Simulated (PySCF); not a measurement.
C3H3NO: calculation against experiment

**Measured values to compare with.**

NIST CCCBDB Release 22 (SRD 101), experimental dipoles lists, for the gas: dipole moment 2.9 D.

The results are set against them at the end.

C3H3NO.
SMILES with atom numbers: `[cH:1]1[cH:2][n:3][o:4][cH:5]1` (hydrogens: H6 on C1; H7 on C2; H8 on C5)

Structure used (GFN2-xTB), in Å, numbered top down from 1:
```
atom  x, y, z in Å
C1     0.015    0.779    0.002
C2     1.085   -0.145    0.036
N3     0.639   -1.369    0.013
O4    -0.707   -1.304   -0.037
C5    -1.085   -0.024   -0.043
H6     0.061    1.847    0.009
H7     2.137    0.047    0.077
H8    -2.136    0.179   -0.081
```

The PySCF runs (gas phase, on this GFN2-xTB geometry; no spin–orbit coupling):

| level | job | basis functions | wall time |
| --- | --- | --- | --- |
| CAM-B3LYP/def2-SVPD | 8 singlets by full TDDFT, 3 Tamm–Dancoff triplets, polarisability | 127 | 10 s |

Hardware: Arm Neoverse V1, one thread, on a shared host.

**Comparison with experiment**

**Dipole moment.** Measured: 2.9 D (NIST CCCBDB Release 22 (SRD 101), experimental dipoles).

```
              level  computed (D)  computed − measured (D)  % (from the printed values)
CAM-B3LYP/def2-SVPD          3.06                    +0.16                           +6
```

The computed dipoles belong to one fixed geometry; measured ones are averaged over vibrations unless marked μe. Magnitudes are compared, not signs.

No measured geometry was used, and the causes of the misses weren't examined.
